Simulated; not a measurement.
In plane-wave PAW LDA, Ca in the fcc (Cu type) structure (Fm-3m) relaxes to a = 5.336 Å. Ca has 12 nearest neighbours from 3.77 Å (cuboctahedral).

Electronic character: metallic (no gap).

An equation-of-state fit gives a bulk modulus of 19.1 GPa. The relaxed-ion elastic constants in GPa are C11 = 24.5, C12 = 17.2, C44 = 16.4. The elastic constants imply a Debye temperature near 225 K.

Measured, for comparison: a (Å) 5.553 [static lattice; 0 K; as given in Gábor I. Csonka, John P. Perdew, Adrienn Ruzsinszky et al., Physical Review B (2009), arXiv:0903.4037] against 5.336; B₀ (GPa) 18.6 [static lattice; 0 K; sources disagree; as given in H. Levämäki, M. P. J. Punkkinen, K. Kokko et al., Physical Review B (2014), arXiv:1402.3671] against 19.1; C44 (GPa) 16.0 [temperature not stated; as given in Travis E. Jones, Mark E. Eberhart, Dennis P. Clougherty, Physical Review Letters (2010), arXiv:1012.0803] against 16.4. The calculation is for a static lattice.

Symmetry was held in the LDA relaxation. As this level gives no gap, shear constants depend on the k-mesh and smearing (Fermi–Dirac, 0.1 eV here).

Potentials: the earlier of the program's two PAW sets. The files were generated under PBE; for other functionals the program regenerates the frozen cores, and for LDA and PBEsol the local potential too.
